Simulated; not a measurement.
Phonon frequencies of one halide, zinc-blende CuI

Method: PBE (PAW). References are measured values corrected to a static lattice or taken at low temperature (these still hold zero-point motion).

Values in cm⁻¹.

| solid | reference | PBE | error (%) |
|---|---|---|---|
| zinc-blende CuI (L LO) | 145† | 134 | -7.6 |
| zinc-blende CuI (X LA) | 124† | 119 | -4.0 |
| zinc-blende CuI (X TO) | 141† | 133 | -5.7 |
| zinc-blende CuI (L TA) | 45† | 37 | -17.8 |
| zinc-blende CuI (L TO) | 135† | 128 | -5.2 |
| zinc-blende CuI (L LA) | 103† | 104 | +1.0 |
| zinc-blende CuI (X LO) | 144† | 123 | -14.6 |
| zinc-blende CuI (X TA) | 49† | 49 | 0.0 |

Over these 8 values the mean error is -6.7 %, the mean absolute error 7.0 % (median 5.4 %), and the worst case zinc-blende CuI (L TA) at -17.8 % (its reference is marked and can be at fault); the value is too low in 6 of 8 cases.

All these references are low-temperature values that still hold zero-point motion.

Spin–orbit coupling is left out, also for the solids with elements from indium on (zinc-blende CuI); its size isn't shown.

† marks references with one source in our tables, § those from which another value on file, of any temperature, differs by over 15 %.

Differences are worked out from the printed values.

Each level is taken at its own relaxed cell. The program's density-functional and Hartree–Fock values are scalar-relativistic unless marked +SOC, with PAW data made under PBE.

The program's runs of these crystals have no spin polarisation.

Of the class's solids with a reference value and a result at some level, none was set aside. Values held back for tests aren't counted. Layered and molecular crystals are counted apart.

References as tabulated in arXiv:2305.18931.

The program is a quantum-chemistry and plane-wave code.
